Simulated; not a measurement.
# BNH (quartet): correlated methods under varied settings at scale of all distances = 1.126, part 2 of 2

Gaussian basis; the settings change from run to run.

### Step 5. NEVPT2(3,10)/6-31G*

Input file in.yaml:

```yaml
crystal:
  periodic: [false, false, false]
  atoms:
    - {symbol: B, position_ang: [0.000000, 0.089801, 0.972611]}
    - {symbol: N, position_ang: [0.000000, -0.132437, -0.662006]}
    - {symbol: H, position_ang: [0.000000, 0.877205, -1.232597]}
basis:
  gaussian: {orbitals: "6-31G*"}
magnetization: {spin_polarized: false, initial_magnetization: 3}
correlation: {method: sc_nevpt2, electrons: outside_noble_gas, active_space: {window: {electrons: 3, orbitals: 10}, states: [{multiplicity: 4, weights: [0.5, 1, 1]}]}}
output: {forces: true}
```

The run is started by

```
dft run in.yaml --threads 1 --pin off --events-out ev --progress --plain --max-ram 2393MiB
```

The log of the run:

```text
Functional definition: HF
  name "HF"
  cite "Fock, Z. Phys. 61, 126 (1930) doi:10.1007/BF01340294"
  parent pbe
  exchange = exact_x
  correlation = 0
556 factors; integrals over basis functions are off by at most 1.1e-7 eV
mean field evaluation 1: about -2161.6496 eV, gradient 1.0e1 eV
mean field evaluation 2: about -2161.6505 eV, gradient 1.0e1 eV
mean field evaluation 4: about -2162.9743 eV, gradient 2.2e0 eV
mean field evaluation 8: about -2163.1859 eV, gradient 2.1e-1 eV
mean field evaluation 16: about -2163.0345 eV, gradient 3.7e-2 eV
mean field evaluation 32: about -2163.1456 eV, gradient 2.6e-1 eV
mean field evaluation 64: about -2163.0345 eV, gradient 2.0e-3 eV
mean field -2163.18652432 eV, -79.4956385082 hartree, gradient 8.5e-6 eV, S^2 3.750000; 8 other end points of the search recorded, 0 dependent functions left out
reference -2163.18652432 eV, -79.4956385082 hartree; 8, 5 occupied and 24, 27 virtual orbitals, 556 factors
state -2163.23415482 eV, -79.4973888970 hartree
state -2163.05119748 eV, -79.4906653388 hartree
state -2157.72466191 eV, -79.2949187669 hartree
state -2163.23415482 eV, -79.4973888970 hartree; corrected -2167.87861866 eV, -79.6680697948 hartree
state -2163.05119748 eV, -79.4906653388 hartree; corrected -2167.65308319 eV, -79.6597815193 hartree
state -2157.72466191 eV, -79.2949187669 hartree; corrected -2162.55442306 eV, -79.4724092156 hartree
the calculation of the forces begins
Total energy: -2165.65872623 eV, -79.5864902529 hartree
Atom 0 at     0.000000     0.089801     0.972611 Å, force    -0.000000     0.408435    -0.265849 eV/Å
Atom 1 at     0.000000    -0.132437    -0.662006 Å, force     0.000000     2.374656    -2.026769 eV/Å
Atom 2 at     0.000000     0.877205    -1.232597 Å, force    -0.000000    -2.783091     2.292618 eV/Å
Dipole moment:     0.000000     0.237993    -0.108870 e Å
```

Run time: 5.5 s. Hardware: 1 thread of Arm Neoverse V1, shared host.

From the report: 60 determinants; active occupations (of the averaged states) 1.00, 0.80, 0.60, 0.60, 0.00, 0.00, 0.00, 0.00, 0.00, 0.00.

### Step 6. CCSD on ROHF/6-31++G**

Input file in.yaml:

```yaml
crystal:
  periodic: [false, false, false]
  atoms:
    - {symbol: B, position_ang: [0.000000, 0.089801, 0.972611]}
    - {symbol: N, position_ang: [0.000000, -0.132437, -0.662006]}
    - {symbol: H, position_ang: [0.000000, 0.877205, -1.232597]}
basis:
  gaussian: {orbitals: "6-31++G**"}
magnetization: {spin_polarized: false, initial_magnetization: 3}
correlation: {method: ccsd, electrons: valence}
output: {forces: true}
```

The command is unchanged.

The log of the run:

```text
Functional definition: HF
  name "HF"
  cite "Fock, Z. Phys. 61, 126 (1930) doi:10.1007/BF01340294"
  parent pbe
  exchange = exact_x
  correlation = 0
397 factors; integrals over basis functions are off by at most 9.1e-4 eV
mean field evaluation 1: about -2161.4685 eV, gradient 1.1e1 eV
mean field evaluation 2: about -2161.4700 eV, gradient 1.1e1 eV
mean field evaluation 4: about -2163.1248 eV, gradient 3.7e0 eV
mean field evaluation 8: about -2163.4111 eV, gradient 1.8e-1 eV
mean field evaluation 16: about -2163.1187 eV, gradient 3.7e0 eV
mean field evaluation 32: about -2163.4101 eV, gradient 1.3e-5 eV
mean field evaluation 64: about -2163.3119 eV, gradient 2.4e0 eV
mean field evaluation 96: about -2163.2835 eV, gradient 8.3e-3 eV
mean field evaluation 128: about -2163.2653 eV, gradient 1.6e0 eV
mean field evaluation 160: about -2155.9137 eV, gradient 2.8e-1 eV
mean field evaluation 192: about -2159.2906 eV, gradient 3.4e0 eV
mean field evaluation 224: about -2163.2726 eV, gradient 3.2e-2 eV
mean field evaluation 256: about -2161.4086 eV, gradient 6.4e-3 eV
mean field evaluation 288: about -2162.9935 eV, gradient 8.0e0 eV
mean field evaluation 320: about -2156.8041 eV, gradient 2.0e1 eV
mean field evaluation 352: about -2161.6562 eV, gradient 7.9e0 eV
mean field -2163.41010626 eV, -79.5038549929 hartree, gradient 2.4e-6 eV, S^2 3.750000; 12 other end points of the search recorded, 0 dependent functions left out
mean field evaluation 384: about -2163.3668 eV, gradient 1.7e0 eV
mean field evaluation 416: about -2163.5457 eV, gradient 5.2e-1 eV
mean field evaluation 448: about -2162.2563 eV, gradient 3.0e-4 eV
determinant -2163.41010626 eV, -79.5038549929 hartree, with singles and doubles -2168.97407042 eV, -79.7083269045 hartree
determinant -2163.27260994 eV, -79.4988020963 hartree, with singles and doubles -2168.78726669 eV, -79.7014619940 hartree
determinant -2162.15456403 eV, -79.4577146670 hartree, with singles and doubles -2167.73054576 eV, -79.6626282161 hartree
determinant -2161.40858920 eV, -79.4303005977 hartree, with singles and doubles -2166.83235713 eV, -79.6296203929 hartree
determinant -2163.41010626 eV, -79.5038549929 hartree, with singles and doubles -2169.00325930 eV, -79.7093995762 hartree
determinant -2163.27260994 eV, -79.4988020963 hartree, with singles and doubles -2168.81260963 eV, -79.7023933301 hartree
2 core orbitals not correlated: weight in the atoms' cores, before any rotation towards them, 1.000 or more for the frozen orbitals, at most 0.000 for the correlated occupied ones
reference -2163.41010626 eV, -79.5038549929 hartree; 6, 3 occupied and 36, 39 virtual orbitals, 397 factors
second order -4.83396127 eV of doubles, -0.08502612 eV of singles
cycle   1  -5.59315262 eV  change    4.3e-7 eV  update   3.7e-6
cycle   2  -5.59315267 eV  change   -5.4e-8 eV  update   2.7e-6
cycle   3  -5.59315248 eV  change    1.9e-7 eV  update   1.6e-6
cycle   4  -5.59315238 eV  change    1.0e-7 eV  update   5.0e-7
cycle   5  -5.59315228 eV  change    9.8e-8 eV  update   2.2e-7
cycle   6  -5.59315226 eV  change    2.0e-8 eV  update   1.1e-7
cycle   7  -5.59315228 eV  change   -2.1e-8 eV  update   6.1e-8
cycle   8  -5.59315227 eV  change    8.4e-9 eV  update   3.9e-8
cycle   9  -5.59315228 eV  change   -7.3e-9 eV  update   2.8e-8
the calculation of the forces begins
Total energy: -2169.00325854 eV, -79.7093995481 hartree
Atom 0 at     0.000000     0.089801     0.972611 Å, force    -0.000000    -0.099957    -2.796070 eV/Å
Atom 1 at     0.000000    -0.132437    -0.662006 Å, force    -0.000000     2.874374     0.774503 eV/Å
Atom 2 at     0.000000     0.877205    -1.232597 Å, force     0.000000    -2.774418     2.021567 eV/Å
Dipole moment:    -0.000000     0.284118    -0.003515 e Å
```

It took 6.5 s on 1 thread of Arm Neoverse V1, shared host.

From the report: correlation -5.5932 eV; T1 0.035; largest double amplitude 0.03.

### Step 7. BCCD on UHF/def2-SVPD

Input file in.yaml:

```yaml
crystal:
  periodic: [false, false, false]
  atoms:
    - {symbol: B, position_ang: [0.000000, 0.089801, 0.972611]}
    - {symbol: N, position_ang: [0.000000, -0.132437, -0.662006]}
    - {symbol: H, position_ang: [0.000000, 0.877205, -1.232597]}
basis:
  gaussian: {orbitals: def2-SVPD, fitting: {mean_field: def2-universal-jkfit}}
magnetization: {spin_polarized: true, initial_magnetization: 3}
correlation: {method: bccd, electrons: outside_noble_gas, diis_vectors: 12}
output: {forces: true}
```

The command is unchanged.

The log of the run:

```text
Functional definition: HF
  name "HF"
  cite "Fock, Z. Phys. 61, 126 (1930) doi:10.1007/BF01340294"
  parent pbe
  exchange = exact_x
  correlation = 0
170 factors; integrals over basis functions are off by at most 3.0e-1 eV
mean field evaluation 1: about -2159.9633 eV, gradient 9.6e0 eV
mean field evaluation 2: about -2161.0886 eV, gradient 4.2e0 eV
mean field evaluation 4: about -2161.6875 eV, gradient 1.5e0 eV
mean field evaluation 8: about -2161.8302 eV, gradient 5.6e-3 eV
mean field evaluation 16: about -2161.8281 eV, gradient 2.5e-1 eV
mean field evaluation 32: about -2160.5673 eV, gradient 2.0e0 eV
mean field evaluation 64: about -2161.0530 eV, gradient 5.4e0 eV
mean field evaluation 96: about -2160.4547 eV, gradient 1.7e0 eV
mean field evaluation 128: about -2154.8493 eV, gradient 9.4e0 eV
mean field evaluation 160: about -2155.0534 eV, gradient 4.2e0 eV
mean field evaluation 192: about -2159.8705 eV, gradient 1.4e0 eV
mean field evaluation 224: about -2158.2657 eV, gradient 5.8e-2 eV
mean field evaluation 256: about -2161.8302 eV, gradient 1.7e-3 eV
mean field evaluation 288: about -2158.5541 eV, gradient 6.8e0 eV
mean field evaluation 320: about -2161.4986 eV, gradient 2.1e0 eV
mean field evaluation 352: about -2156.8424 eV, gradient 4.3e0 eV
mean field evaluation 384: about -2149.2086 eV, gradient 2.1e1 eV
mean field -2161.83023456 eV, -79.4457957790 hartree, gradient 1.7e-6 eV, S^2 3.764149; 14 other end points of the search recorded, 0 dependent functions left out
determinant -2161.83023456 eV, -79.4457957790 hartree, with singles and doubles -2167.41064780 eV, -79.6508721831 hartree
determinant -2161.74253161 eV, -79.4425727549 hartree, with singles and doubles -2167.24342362 eV, -79.6447268075 hartree
determinant -2160.62048976 eV, -79.4013384776 hartree, with singles and doubles -2166.27745277 eV, -79.6092280338 hartree
determinant -2159.95202115 eV, -79.3767727093 hartree, with singles and doubles -2165.41384547 eV, -79.5774910507 hartree
determinant -2158.43116098 eV, -79.3208821289 hartree, with singles and doubles -2163.64592745 eV, -79.5125212618 hartree
determinant -2161.83023456 eV, -79.4457957790 hartree, with singles and doubles -2167.43080322 eV, -79.6516128810 hartree
determinant -2161.74253161 eV, -79.4425727549 hartree, with singles and doubles -2167.26360295 eV, -79.6454683844 hartree
2 core orbitals not correlated: weight in the atoms' cores, before any rotation towards them, 1.000 or more for the frozen orbitals, at most 0.000 for the correlated occupied ones
reference -2161.83023456 eV, -79.4457957790 hartree; 6, 3 occupied and 40, 43 virtual orbitals, 170 factors
second order -4.90063349 eV of doubles, -0.00000000 eV of singles
cycle   1  -5.57969037 eV  change    2.1e-2 eV  update   1.3e-2
cycle   2  -5.58102846 eV  change   -1.3e-3 eV  update   3.5e-3
cycle   3  -5.58076050 eV  change    2.7e-4 eV  update   1.2e-3
cycle   4  -5.58008482 eV  change    6.8e-4 eV  update   3.7e-4
cycle   5  -5.58021617 eV  change   -1.3e-4 eV  update   1.8e-4
cycle   6  -5.58024241 eV  change   -2.6e-5 eV  update   8.1e-5
cycle   7  -5.58022626 eV  change    1.6e-5 eV  update   3.9e-5
cycle   8  -5.58022622 eV  change    3.5e-8 eV  update   1.7e-5
cycle   9  -5.58022740 eV  change   -1.2e-6 eV  update   8.5e-6
cycle  10  -5.58022760 eV  change   -2.0e-7 eV  update   4.0e-6
cycle  11  -5.58022757 eV  change    3.3e-8 eV  update   2.2e-6
cycle  12  -5.58022766 eV  change   -8.9e-8 eV  update   1.2e-6
cycle  13  -5.58022769 eV  change   -3.1e-8 eV  update   6.3e-7
cycle  14  -5.58022757 eV  change    1.2e-7 eV  update   3.0e-7
cycle  15  -5.58022762 eV  change   -5.0e-8 eV  update   1.4e-7
cycle  16  -5.58022764 eV  change   -1.6e-8 eV  update   6.8e-8
cycle  17  -5.58022760 eV  change    3.5e-8 eV  update   3.7e-8
cycle  18  -5.58022761 eV  change   -5.8e-9 eV  update   2.3e-8
cycle  19  -5.58022760 eV  change    1.3e-8 eV  update   1.6e-8
cycle  20  -5.58022761 eV  change   -1.2e-8 eV  update   1.4e-8
cycle  21  -5.58022760 eV  change    6.3e-9 eV  update   1.3e-8
cycle  22  -5.58022760 eV  change    1.5e-9 eV  update   1.1e-8
cycle  23  -5.58022760 eV  change    3.7e-9 eV  update   9.2e-9
the calculation of the forces begins
the multipliers restart with 30 DIIS vectors
Total energy: -2167.41046216 eV, -79.6508653608 hartree
Atom 0 at     0.000000     0.089801     0.972611 Å, force     0.000000    -0.132447    -2.877260 eV/Å
Atom 1 at     0.000000    -0.132437    -0.662006 Å, force    -0.000000     2.885355     0.902580 eV/Å
Atom 2 at     0.000000     0.877205    -1.232597 Å, force     0.000000    -2.752908     1.974680 eV/Å
Dipole moment:     0.000000     0.254642    -0.016600 e Å
```

It took 25 s on 1 thread of Arm Neoverse V1, shared host.

From the report: ⟨S²⟩ of the determinant 3.764 (pure quartet: 3.75); correlation -5.5802 eV; largest double amplitude 0.03.

### Step 8. All runs side by side

Where basis and cores are those of an earlier FCI/6-31G run (-2166.2820 eV), and the state is the same kind, the miss against it is given. † marks a result that the program doubts.

| level | correlated | functions | energy (eV) | from FCI (meV) | time |
| --- | --- | --- | --- | --- | --- |
| CASSCF(3,9)/6-31G (mean of several states) |  | 20 | -2159.7799 |  | 1.5 s |
| CCSD(T) on UHF/6-31G | outside noble gas | 20 | -2166.2496 | 32.4 | 1.6 s |
| MRCISD+Q(7,6)/6-31G † | outside noble gas | 20 | -2166.2421 | 39.8 | 2 s |
| NEVPT2(3,10)/6-31G* (mean of several states) | outside noble gas | 32 | -2165.6587 |  | 5.5 s |
| CCSD on ROHF/6-31++G** | valence | 44 | -2169.0033 |  | 6.5 s |
| BCCD on UHF/def2-SVPD | outside noble gas | 48 | -2167.4105 |  | 25 s |

### Step 9. Summary of results

The summary covers parts 1 to 2.

| quantity | value |
| --- | --- |
| runs | 6 |
| quickest | CASSCF(3,9)/6-31G (mean of several states), 1.5 s |
| slowest | BCCD on UHF/def2-SVPD, 25 s |

Total energies in different bases, with other cores or another treatment of relativity can't be set against each other. BCCD on UHF/def2-SVPD took 16 times as long as CASSCF(3,9)/6-31G (mean of several states); the jobs differ in more than the method. Among the correlated runs with a miss given, it spans +32 to +40 meV.
